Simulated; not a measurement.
# CPCl (triplet): one geometry, many settings

Aim: run CPCl (triplet) at one geometry under a spread of methods and options, and see what each costs and gives.

Program: an electronic-structure code, Gaussian basis. Level of theory: the settings change from run to run. These are calculated values, not measurements.

14 further runs of the same task are left out: 8 that didn't finish, 6 set aside as unsound or not needed.

### 1 What is computed

The geometry is a PBE0/def2-TZVP stationary point (not a proven minimum) of the parent state, kept for this charge and spin.

3 atoms, charge 0, spin multiplicity 3.

Atoms are counted from 1 here; the program's logs count them from 0.

Bond lengths: Cl1–C2 1.627 Å, C2–P3 1.541 Å. Angles: Cl1–C2–P3 180.0°.

### 2 HF/def2-SVP

in.yaml reads:

```yaml
crystal:
  periodic: [false, false, false]
  atoms:
    - {symbol: Cl, position_ang: [0.000000, 0.000000, 1.598400]}
    - {symbol: C, position_ang: [0.000000, 0.000000, -0.028700]}
    - {symbol: P, position_ang: [0.000000, 0.000000, -1.569700]}
basis:
  gaussian: {orbitals: def2-SVP}
magnetization: {spin_polarized: false, initial_magnetization: 2}
hamiltonian: {xc: hf}
output: {orbitals: {seedname: orbitals}}
```

Command:

```sh
$ dft run in.yaml --threads 1 --pin off --events-out ev --progress --plain --max-ram 2393MiB
```

Log:

```text
Functional definition: HF
  name "HF"
  cite "Fock, Z. Phys. 61, 126 (1930) doi:10.1007/BF01340294"
  parent pbe
  exchange = exact_x
  correlation = 0
466 factors; integrals over basis functions are off by at most 1.1e-3 eV
mean field evaluation 1: about -22791.7470 eV, gradient 1.2e1 eV
mean field evaluation 2: about -22791.7523 eV, gradient 1.2e1 eV
mean field evaluation 4: about -22792.6751 eV, gradient 1.8e0 eV
mean field evaluation 8: about -22792.7161 eV, gradient 2.0e-1 eV
mean field evaluation 16: about -22793.4474 eV, gradient 5.8e-1 eV
mean field evaluation 32: about -22792.4091 eV, gradient 9.1e0 eV
mean field evaluation 64: about -22793.4455 eV, gradient 4.6e-2 eV
mean field -22793.45101308 eV, -837.6438747747 hartree, gradient 2.2e-5 eV, S^2 2.000000; 3 other end points of the search recorded, 0 dependent functions left out
reference -22793.45101308 eV, -837.6438747747 hartree; 20, 18 occupied and 30, 32 virtual orbitals, 466 factors
Total energy: -22793.45101308 eV, -837.6438747747 hartree
```

It took 0.72 s on 1 thread of Arm Neoverse V2, shared host.

### 3 CISD/cc-pVDZ

in.yaml, as its differences from that of step 2:

```diff
@@ -7,5 +7,4 @@
 basis:
-  gaussian: {orbitals: def2-SVP}
+  gaussian: {orbitals: cc-pVDZ, fitting: {mean_field: def2-universal-jkfit}}
 magnetization: {spin_polarized: false, initial_magnetization: 2}
-hamiltonian: {xc: hf}
-output: {orbitals: {seedname: orbitals}}
+correlation: {active_space: {ras: {orbitals: [7, 2, 30], electrons: 16, max_holes: 2, max_particles: 2}, fixed_orbitals: true}}
```

Launched as before.

Log:

```text
Functional definition: HF
  name "HF"
  cite "Fock, Z. Phys. 61, 126 (1930) doi:10.1007/BF01340294"
  parent pbe
  exchange = exact_x
  correlation = 0
331 factors; integrals over basis functions are off by at most 2.7e-2 eV
mean field evaluation 1: about -22799.7017 eV, gradient 1.2e1 eV
mean field evaluation 2: about -22800.4652 eV, gradient 6.1e0 eV
mean field evaluation 4: about -22800.6493 eV, gradient 7.7e-1 eV
mean field evaluation 8: about -22800.6546 eV, gradient 2.3e-6 eV
mean field evaluation 16: about -22799.7017 eV, gradient 1.2e1 eV
mean field evaluation 32: about -22800.6545 eV, gradient 1.6e-2 eV
mean field evaluation 64: about -22801.3739 eV, gradient 1.4e0 eV
mean field -22801.38738298 eV, -837.9355309891 hartree, gradient 2.3e-6 eV, S^2 2.000000; 9 other end points of the search recorded, 0 dependent functions left out
reference -22801.38738298 eV, -837.9355309891 hartree; 20, 18 occupied and 30, 32 virtual orbitals, 331 factors
state -22810.32685807 eV, -838.2640506392 hartree
Total energy: -22810.32685807 eV, -838.2640506392 hartree
```

Wall time 5 s (1 thread of Arm Neoverse V2, shared host).

From the report: 101,311 determinants.

### 4 CCSDT(Q)/B on ROHF/STO-3G

in.yaml reads:

```yaml
crystal:
  periodic: [false, false, false]
  atoms:
    - {symbol: Cl, position_ang: [0.000000, 0.000000, 1.598400]}
    - {symbol: C, position_ang: [0.000000, 0.000000, -0.028700]}
    - {symbol: P, position_ang: [0.000000, 0.000000, -1.569700]}
basis:
  gaussian: {orbitals: STO-3G}
magnetization: {spin_polarized: false, initial_magnetization: 2}
correlation: {method: ccsdt_q_b, electrons: valence}
```

The command is unchanged.

Log, shortened:

```text
Functional definition: HF
  name "HF"
  cite "Fock, Z. Phys. 61, 126 (1930) doi:10.1007/BF01340294"
  parent pbe
[...]
395 factors; integrals over basis functions are off by at most 2.9e-8 eV
[...]
mean field -22549.58800673 eV, -828.6820745877 hartree, gradient 2.3e-6 eV, S^2 2.000000; 9 other end points of the search recorded, 0 dependent functions left out
[...]
determinant -22549.58800673 eV, -828.6820745877 hartree, with singles and doubles -22552.85980537 eV, -828.8023109698 hartree
determinant -22548.66170342 eV, -828.6480335688 hartree, with singles and doubles -22551.41932796 eV, -828.7493744014 hartree
11 core orbitals not correlated: weight in the atoms' cores, before any rotation towards them, 1.000 or more for the frozen orbitals, at most 0.000 for the correlated occupied ones
reference -22549.58800673 eV, -828.6820745877 hartree; 9, 7 occupied and 3, 5 virtual orbitals, 395 factors
second order -2.19267599 eV of doubles, -0.04853418 eV of singles
cycle   1  -2.62992989 eV  change   -3.9e-1 eV  update   7.6e-2
[...]
cycle  25  -3.74126258 eV  change   -4.5e-7 eV  update   1.6e-7
perturbative correction 0.03786877 eV, 0.0013916517 hartree
WARN: these amplitudes may be one of several solutions (largest doubles amplitude 1.01, level shift 0.00 eV)
Total energy: -22553.29140054 eV, -828.8181717999 hartree
```

Run time: 3.8 s. Hardware: 1 thread of Arm Neoverse V2, shared host.

From the report: correlation -3.7034 eV; T1 0.011; largest double amplitude 1.01. The report flags that the cluster equations may have other roots.

### 5 MP2 on ROHF/cc-pVDZ

in.yaml, as its differences from that of step 4:

```diff
@@ -7,4 +7,4 @@
 basis:
-  gaussian: {orbitals: STO-3G}
+  gaussian: {orbitals: cc-pVDZ}
 magnetization: {spin_polarized: false, initial_magnetization: 2}
-correlation: {method: ccsdt_q_b, electrons: valence}
+correlation: {method: mp2, electrons: outside_noble_gas}
```

Launched as before.

Log, shortened:

```text
Functional definition: HF
  name "HF"
  cite "Fock, Z. Phys. 61, 126 (1930) doi:10.1007/BF01340294"
  parent pbe
[...]
521 factors; integrals over basis functions are off by at most 1.3e-3 eV
[...]
mean field -22801.38933105 eV, -837.9356025794 hartree, gradient 6.9e-7 eV, S^2 2.000000; 9 other end points of the search recorded, 0 dependent functions left out
[...]
11 core orbitals not correlated: weight in the atoms' cores, before any rotation towards them, 1.000 or more for the frozen orbitals, at most 0.000 for the correlated occupied ones
reference -22801.38933105 eV, -837.9356025794 hartree; 9, 7 occupied and 30, 32 virtual orbitals, 521 factors
second order -8.97163899 eV of doubles, -0.15200471 eV of singles
Total energy: -22810.51297475 eV, -838.2708903010 hartree
```

Wall time 2.9 s (1 thread of Arm Neoverse V2, shared host).

### 6 CASSCF(16,9)/cc-pVDZ

in.yaml, as its differences from that of step 5:

```diff
@@ -9,2 +9,2 @@
 magnetization: {spin_polarized: false, initial_magnetization: 2}
-correlation: {method: mp2, electrons: outside_noble_gas}
+correlation: {active_space: {window: {electrons: 16, orbitals: 9}}}
```

Same command.

Log:

```text
Functional definition: HF
  name "HF"
  cite "Fock, Z. Phys. 61, 126 (1930) doi:10.1007/BF01340294"
  parent pbe
  exchange = exact_x
  correlation = 0
521 factors; integrals over basis functions are off by at most 1.3e-3 eV
mean field evaluation 1: about -22799.6984 eV, gradient 1.2e1 eV
mean field evaluation 2: about -22799.7036 eV, gradient 1.2e1 eV
mean field evaluation 4: about -22800.6158 eV, gradient 1.9e0 eV
mean field evaluation 8: about -22800.6565 eV, gradient 1.9e-1 eV
mean field evaluation 16: about -22801.3860 eV, gradient 5.8e-1 eV
mean field evaluation 32: about -22800.6988 eV, gradient 7.9e0 eV
mean field evaluation 64: about -22800.6572 eV, gradient 2.2e-2 eV
mean field evaluation 96: about -22800.6397 eV, gradient 1.2e0 eV
mean field -22801.38933105 eV, -837.9356025794 hartree, gradient 1.2e-6 eV, S^2 2.000000; 9 other end points of the search recorded, 0 dependent functions left out
reference -22801.38933105 eV, -837.9356025794 hartree; 20, 18 occupied and 30, 32 virtual orbitals, 521 factors
state -22801.40342075 eV, -837.9361203662 hartree
Total energy: -22801.40342075 eV, -837.9361203662 hartree
```

Run time: 7 s. Hardware: 1 thread of Arm Neoverse V2, shared host.

From the report: 81 determinants; active occupations 2.00, 2.00, 2.00, 2.00, 2.00, 2.00, 2.00, 1.00, 1.00.

### 7 The runs in one table

 † marks a result that the program doubts.

| level | correlated | functions | energy (eV) | time |
| --- | --- | --- | --- | --- |
| HF/def2-SVP |  | 50 | -22793.4510 | 0.72 s |
| CISD/cc-pVDZ | outside noble gas | 50 | -22810.3269 | 5 s |
| CCSDT(Q)/B on ROHF/STO-3G † | valence | 23 | -22553.2914 | 3.8 s |
| MP2 on ROHF/cc-pVDZ | outside noble gas | 50 | -22810.5130 | 2.9 s |
| CASSCF(16,9)/cc-pVDZ |  | 50 | -22801.4034 | 7 s |

### 8 Summary of results

```
quantity                      value
    runs                          5
quickest        HF/def2-SVP, 0.72 s
 slowest  CASSCF(16,9)/cc-pVDZ, 7 s
```

What this shows: Total energies in different bases, with other cores or another treatment of relativity can't be set against each other. CASSCF(16,9)/cc-pVDZ took 10 times as long as HF/def2-SVP; the jobs differ in more than the method.
